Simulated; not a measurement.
# BHS2 (triplet): from a generated start to a stationary point

Where does this start of BHS2 (triplet) end when it is relaxed?

Program: an electronic-structure code, Gaussian basis. Level of theory: UKS PBE0/def2-TZVP. These are calculated values, not measurements.

**1. The starting structure**

4 atoms, charge 0, spin multiplicity 3.

Atoms are counted from 1 here; the program's logs count them from 0.

Bond lengths: S1–B2 1.778 Å, S1–H4 1.343 Å, B2–S3 1.759 Å. Angles: B2–S1–H4 99.8°, S1–B2–S3 121.8°.

The start was built by rule and, where that kept it together, relaxed with GFN2-xTB. Sticks and bond lists go by distance. 

**2. Relaxation**

in.yaml

```yaml
crystal:
  periodic: [false, false, false]
  atoms:
    - {symbol: S, position_ang: [-1.517895, -0.103315, -0.001209]}
    - {symbol: B, position_ang: [0.056883, 0.722354, 0.005395]}
    - {symbol: S, position_ang: [1.572092, -0.170514, -0.000814]}
    - {symbol: H, position_ang: [-2.334240, 0.963321, 0.006497]}
basis:
  gaussian: {orbitals: def2-TZVP}
magnetization: {spin_polarized: true, initial_magnetization: 2}
hamiltonian: {xc: pbe0}
relax: {f_tol: 0.004, max_steps: 80}
```

The run is started by

```
$ dft run in.yaml --threads 1 --pin off --events-out ev --progress --plain --max-ram 2176MiB
```

Log:

```text
Functional definition: PBE0
  name "PBE0"
  cite "Adamo & Barone, J. Chem. Phys. 110, 6158 (1999) doi:10.1063/1.478522"
  cite "Perdew, Burke & Ernzerhof, Phys. Rev. Lett. 77, 3865 (1996) doi:10.1103/PhysRevLett.77.3865"
  parent pbe
  parameter a = 0.25
  parameter kappa = 0.804
  parameter beta = 0.06672455060314922
  exchange = (1 - a)*pbe_x(kappa = kappa, mu = beta*pi^2/3) + a*exact_x
  correlation = pbe_c(beta = beta)
755 factors; their error is unknown
mean field evaluation 1: about -22351.9103 eV, gradient 1.5e1 eV
mean field evaluation 2: about -22350.8415 eV, gradient 2.0e1 eV
mean field evaluation 4: about -22353.6044 eV, gradient 1.6e0 eV
mean field evaluation 8: about -22353.6299 eV, gradient 1.5e-1 eV
mean field evaluation 16: about -22353.6782 eV, gradient 1.8e-4 eV
mean field evaluation 32: about -22353.7479 eV, gradient 1.8e-2 eV
mean field -22353.74798193 eV, -821.4850864213 hartree, gradient 6.3e-6 eV, S^2 2.008330; 2 other end points of the search recorded, 0 dependent functions left out
the calculation of the forces begins
reference -22353.74800685 eV, -821.4850873372 hartree; 20, 18 occupied and 91, 93 virtual orbitals, 755 factors
relax step   1: F+E_penalty+E_count = -22353.74798193 eV  Δ(F+E_penalty+E_count) = +0.000e0 eV  max|allowed force component| = 9.404e-1 eV/Å  Δτ_max = 0.0000 Å  (157 SCF iters, accepted)
these checks for a lower state are left out or cut short: starts, cluster_reference, orbital_swaps, neighbouring_geometries, increment
755 factors; their error is unknown
mean field evaluation 64: about -22353.7685 eV, gradient 4.4e-6 eV
mean field -22353.76850823 eV, -821.4858407490 hartree, gradient 4.4e-6 eV, S^2 2.008261; 0 other end points of the search recorded, 0 dependent functions left out
the calculation of the forces begins
reference -22353.76853307 eV, -821.4858416617 hartree; 20, 18 occupied and 91, 93 virtual orbitals, 755 factors
relax step   2: F+E_penalty+E_count = -22353.76850823 eV  Δ(F+E_penalty+E_count) = -2.053e-2 eV  max|allowed force component| = 4.278e-1 eV/Å  Δτ_max = 0.0354 Å  (49 SCF iters, accepted)
these checks for a lower state are left out or cut short: starts, cluster_reference, orbital_swaps, neighbouring_geometries, increment
755 factors; their error is unknown
mean field -22353.77406857 eV, -821.4860450877 hartree, gradient 4.4e-6 eV, S^2 2.008288; 0 other end points of the search recorded, 0 dependent functions left out
the calculation of the forces begins
reference -22353.77409340 eV, -821.4860460003 hartree; 20, 18 occupied and 91, 93 virtual orbitals, 755 factors
relax step   3: F+E_penalty+E_count = -22353.77406857 eV  Δ(F+E_penalty+E_count) = -5.560e-3 eV  max|allowed force component| = 6.122e-2 eV/Å  Δτ_max = 0.0172 Å  (49 SCF iters, accepted)
these checks for a lower state are left out or cut short: starts, cluster_reference, orbital_swaps, neighbouring_geometries, increment
755 factors; their error is unknown
mean field -22353.77415028 eV, -821.4860480903 hartree, gradient 7.4e-6 eV, S^2 2.008296; 0 other end points of the search recorded, 0 dependent functions left out
the calculation of the forces begins
reference -22353.77417510 eV, -821.4860490028 hartree; 20, 18 occupied and 91, 93 virtual orbitals, 755 factors
relax step   4: F+E_penalty+E_count = -22353.77415028 eV  Δ(F+E_penalty+E_count) = -8.171e-5 eV  max|allowed force component| = 6.136e-3 eV/Å  Δτ_max = 0.0017 Å  (43 SCF iters, accepted)
these checks for a lower state are left out or cut short: starts, cluster_reference, orbital_swaps, neighbouring_geometries, increment
755 factors; their error is unknown
mean field evaluation 96: about -22353.7742 eV, gradient 9.8e-6 eV
mean field -22353.77415220 eV, -821.4860481611 hartree, gradient 9.8e-6 eV, S^2 2.008297; 0 other end points of the search recorded, 0 dependent functions left out
the calculation of the forces begins
reference -22353.77417703 eV, -821.4860490735 hartree; 20, 18 occupied and 91, 93 virtual orbitals, 755 factors
relax step   5: F+E_penalty+E_count = -22353.77415220 eV  Δ(F+E_penalty+E_count) = -1.924e-6 eV  max|allowed force component| = 3.920e-4 eV/Å  Δτ_max = 0.0006 Å  (38 SCF iters, accepted)
755 factors; their error is unknown
mean field evaluation 128: about -22353.7222 eV, gradient 1.4e0 eV
mean field -22353.77415220 eV, -821.4860481611 hartree, gradient 9.8e-6 eV, S^2 2.008297; 3 other end points of the search recorded, 0 dependent functions left out
the calculation of the forces begins
reference -22353.77417703 eV, -821.4860490735 hartree; 20, 18 occupied and 91, 93 virtual orbitals, 755 factors
Total energy: -22353.77417703 eV, -821.4860490735 hartree
Atom 0 at    -1.535323    -0.126570    -0.001387 Å, force    -0.000023     0.000392     0.000003 eV/Å
Atom 1 at     0.023247     0.722556     0.005387 Å, force     0.000025    -0.000215    -0.000002 eV/Å
Atom 2 at     1.589259    -0.163850    -0.000760 Å, force     0.000043     0.000044     0.000000 eV/Å
Atom 3 at    -2.300343     0.979710     0.006629 Å, force    -0.000045    -0.000221    -0.000002 eV/Å
Dipole moment:    -0.153921     0.094142     0.000656 e Å
```

Wall time 75 s (1 thread of Arm Neoverse V1, shared host); peak memory 0.31 GiB.

The steps of the relaxation:

| step | energy from step 1 (eV) | largest force component (eV/Å) |
| --- | --- | --- |
| 1 | 0.0000 | 0.9404 |
| 2 | -0.0205 | 0.4278 |
| 3 | -0.0261 | 0.0612 |
| 4 | -0.0262 | 0.0061 |
| 5 | -0.0262 | 0.0004 |

Bonds that changed most:

| bond | before (Å) | after (Å) | change (Å) |
| --- | --- | --- | --- |
| B2–S3 | 1.759 | 1.799 | +0.041 |
| S1–B2 | 1.778 | 1.775 | -0.003 |
| S1–H4 | 1.343 | 1.345 | +0.002 |

Mulliken charges at the end point, from the report:

| atom | value (e) |
| --- | --- |
| S1 | -0.15 |
| B2 | -0.01 |
| S3 | -0.03 |
| H4 | 0.19 |

At the end: Bond lengths: S1–B2 1.775 Å, S1–H4 1.345 Å, B2–S3 1.799 Å. Angles: B2–S1–H4 96.1°, S1–B2–S3 121.9°.

**3. Results**

```
                  quantity           value
                     steps               5
             energy gained        0.026 eV
shift from the start (rms)         0.031 Å
              total energy  -22353.7742 eV
             dipole moment          0.87 D
                      ⟨S²⟩           2.008
```

What this shows: The bonds of the start are those of the end. B2–S3 went from 1.759 to 1.799 Å. No vibrations were run, so this is a stationary point, not a proven minimum, and this spin need not be the ground state's.
